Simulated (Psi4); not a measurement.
**H2CO (formaldehyde) at CAM-B3LYP/def2-TZVPP**

What is the energy change on altering one bond length of H2CO (formaldehyde) at CAM-B3LYP/def2-TZVPP? 

The results are computed with Psi4 1.11.

2 further runs of the same task are left out: 2 set aside as unsound or not needed.

**What was measured.**

From NIST CCCBDB, for the gas: dipole moment 2.33 D.

The results are compared with them further down.

### 1 The molecule

The species is H2CO (4 atoms), meant as a singlet with charge 0. As SMILES, `C=O`. Geometry: relaxed at PBE0-D4/def2-TZVP.

Bond lengths: C1–O2 1.195 Å, C1–H3 1.109 Å, C1–H4 1.109 Å. Angles: O2–C1–H3 122.0°, O2–C1–H4 122.0°, H3–C1–H4 116.0°.

### 2 A single-point energy at CAM-B3LYP/def2-TZVPP

Input file job.in:

```
memory 1600 mb

molecule {
  0 1
  C
  O 1 1.195366
  H 1 1.108684 2 122.0273
  H 1 1.108774 3 115.9503 2 179.9965
  symmetry c1
  no_reorient
  no_com
}

set basis def2-TZVPP
set reference rks
set puream true
set e_convergence 1e-09
set d_convergence 1e-08
set scf_type pk
set dft_radial_points 99
set dft_spherical_points 590

e_tot, wfn = energy('cam-b3lyp', return_wfn=True)
oeprop(wfn, 'MAYER_INDICES', 'LOWDIN_CHARGES', 'MULLIKEN_CHARGES')
```

Launch:

```
$ psi4 -n 1 job.in job.out
```

job.out:

```text
[...]
  Running in c1 symmetry.
[...]
  Nuclear repulsion =   31.458071317381854
[...]
  Multiplicity = 1
[...]
  Nalpha       = 8
  Nbeta        = 8
[...]
    Number of basis functions: 90
[...]
   @RKS iter   1:  -114.40250460316895   -4.69540e-01   5.78758e-03 DIIS/ADIIS
[...]
   @RKS iter  10:  -114.50460699201616   -2.24532e-12   1.57465e-09 DIIS
[...]
    Orbital Energies [Eh]
    ---------------------
    Doubly Occupied:
       1A    -19.220655     2A    -10.349237     3A     -1.152988
       4A     -0.715630     5A     -0.576324     6A     -0.530894
       7A     -0.478432     8A     -0.342135
[...]
  @RKS Final Energy:  -114.50460699201616
   => Energetics <=
    Nuclear Repulsion Energy =             31.4580713173818545
    One-Electron Energy =                -217.8443228429106568
    Two-Electron Energy =                  82.6153759899916480
    DFT Exchange-Correlation Energy =     -10.7337314564790187
    Empirical Dispersion Energy =           0.0000000000000000
    VV10 Nonlocal Energy =                  0.0000000000000000
    Total Energy =                       -114.5046069920161642
[...]
 Multipole Moments:
 ------------------------------------------------------------------------------------
     Multipole            Electronic (a.u.)      Nuclear  (a.u.)        Total (a.u.)
 ------------------------------------------------------------------------------------
 L = 1.  Multiply by 2.5417464519 to convert [e a0] to [Debye]
 Dipole X            :          0.0000435           -0.0000532           -0.0000097
 Dipole Y            :          0.0001484           -0.0001107            0.0000377
 Dipole Z            :          1.2769533           -2.2199749           -0.9430216
 Magnitude           :                                                    0.9430216
[...]
  Mulliken Charges: (a.u.)
   Center  Symbol    Alpha    Beta     Spin     Total
       1     C     2.97028  2.97028  0.00000  0.05944
       2     O     4.11622  4.11622  0.00000 -0.23244
       3     H     0.45674  0.45674  0.00000  0.08652
       4     H     0.45676  0.45676  0.00000  0.08648
   Total alpha =  8.00000, Total beta =  8.00000, Total charge =  0.00000
  Lowdin Charges: (a.u.)
   Center  Symbol    Alpha    Beta     Spin     Total
       1     C     3.05723  3.05723  0.00000 -0.11446
       2     O     3.92658  3.92658  0.00000  0.14685
[...]
```

It took 13 s on 1 thread of Intel Xeon Platinum 8375C at 2.90GHz (Ice Lake), shared host; peak memory 0.95 GiB.

### 3 The distorted shape, same level

Input file ch2o.py:

```python
import psi4

psi4.set_memory('1600 MB')
psi4.set_num_threads(1)
psi4.core.set_output_file('psi4.out', False)

mol = psi4.geometry("""
0 1
C      0.159805    -0.170776     0.232868
O      0.854605     0.375824     1.037468
H     -0.544800     0.559700    -0.790500
H      0.018305    -1.270476     0.228668
units angstrom
symmetry c1
no_reorient
no_com
""")

psi4.set_options({
    'basis': 'def2-TZVPP',
    'puream': True,
    'e_convergence': 1e-09,
    'd_convergence': 1e-08,
    'scf_type': 'pk',
    'dft_radial_points': 99,
    'dft_spherical_points': 590,
})

result = psi4.energy('cam-b3lyp')
print('E =', round(result, 9))
```

Launch:

```
$ python ch2o.py
```

psi4.out:

```text
[...]
  Running in c1 symmetry.
[...]
  Nuclear repulsion =   30.492683577380063
[...]
  Multiplicity = 1
[...]
  Nalpha       = 8
  Nbeta        = 8
[...]
    Number of basis functions: 90
[...]
   @RKS iter   1:  -114.35689723961897   -5.24677e-01   6.02261e-03 ADIIS/DIIS
[...]
   @RKS iter  10:  -114.47003305733018   -2.10179e-11   8.22651e-09 DIIS
[...]
    Orbital Energies [Eh]
    ---------------------
    Doubly Occupied:
       1A    -19.235956     2A    -10.377922     3A     -1.163724
       4A     -0.696051     5A     -0.557692     6A     -0.525764
       7A     -0.487630     8A     -0.339895
[...]
  @RKS Final Energy:  -114.47003305733018
   => Energetics <=
    Nuclear Repulsion Energy =             30.4926835773800633
    One-Electron Energy =                -215.8575215336288977
    Two-Electron Energy =                  81.5530919236835672
    DFT Exchange-Correlation Energy =     -10.6582870247649222
    Empirical Dispersion Energy =           0.0000000000000000
    VV10 Nonlocal Energy =                  0.0000000000000000
    Total Energy =                       -114.4700330573301841
[...]
 Multipole Moments:
 ------------------------------------------------------------------------------------
     Multipole            Electronic (a.u.)      Nuclear  (a.u.)        Total (a.u.)
 ------------------------------------------------------------------------------------
 L = 1.  Multiply by 2.5417464519 to convert [e a0] to [Debye]
 Dipole X            :        -14.1698076           13.7367499           -0.4330577
 Dipole Y            :         -2.9327160            2.4021443           -0.5305717
 Dipole Z            :        -17.7336914           17.2628749           -0.4708165
 Magnitude           :                                                    0.8310917
[...]
```

The script printed:

```text
E = -114.470033057
```

It took 12 s on 1 thread of Intel Xeon Platinum 8375C at 2.90GHz (Ice Lake), shared host; peak memory 0.94 GiB.

### 4 Outcome

Level: CAM-B3LYP/def2-TZVPP.

| quantity | value |
| --- | --- |
| first shape: total energy | -114.50461 Eh |
| first shape: dipole moment | 2.40 D |
| first shape: HOMO energy | -9.31 eV |
| first shape: LUMO energy | -0.03 eV |
| first shape: HOMO–LUMO gap | 9.28 eV |
| distorted shape: total energy | -114.47003 Eh |
| distorted shape: dipole moment | 2.11 D |
| distorted shape: HOMO energy | -9.25 eV |
| distorted shape: LUMO energy | -0.12 eV |
| distorted shape: HOMO–LUMO gap | 9.13 eV |
| energy change with the C1–H3 bond stretched from 1.109 to 1.441 Å | 0.941 eV |

What this shows: With the C1–H3 bond stretched from 1.109 to 1.441 Å the energy rises by 0.94 eV (90.8 kJ/mol). The first shape isn't relaxed at this level, so the change isn't measured from a minimum. Mulliken charges (first shape) run from -0.23 on O2 to +0.09 on H3. The measured dipole moment is 2.33 D (NIST CCCBDB); the computed value is 0.07 D (2.9 %) too high.
